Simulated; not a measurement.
For 1T (CdI2-type) HfS2, PBE+SOC (plane waves, PAW) gives:

```
Quantity              Result
-------------------  -------
lattice parameter a  3.649 Å
lattice parameter c  6.822 Å
```

Problem. What does PBE0 (plane waves, PAW) give for the same quantities?

Solution. 
- lattice constant a: 3.649 Å (is nearly the same)
- lattice parameter c: 6.598 Å (decreases by 3.3 %)

For comparison: lattice constant a 3.635 Å (measured, temperature not stated, no zero-point or thermal correction; as tabulated in Björkman (2014), arXiv:1406.2436); lattice parameter c 5.83 Å (measured, temperature not stated, zero-point anharmonic expansion removed (computed with revB86b-DF2); no thermal correction; as tabulated in Björkman (2014), arXiv:1406.2436).

Changes are worked out from the printed values.

Unless a cell is named, each level is at its own relaxed cell (PBE+SOC 26.22, PBE0 25.36 Å³/atom). The layers are so weakly bound here that a leftover pressure of 0.01 to 0.02 GPa matters: equation-of-state fits put the equilibrium volumes at 26.47 (PBE+SOC) and 25.72 Å³/atom (PBE0), so both values of c, and the change between them, are rough.

Levels without +SOC leave out spin–orbit coupling, which shifts energies and cells of such heavy elements.

Caveats: the cell comes from a level without a dispersion term, which matters for the spacing of layers, chains or molecules (PBE+SOC, PBE0). The program's density-functional and Hartree–Fock values are scalar-relativistic unless marked +SOC, with PAW data made under PBE.
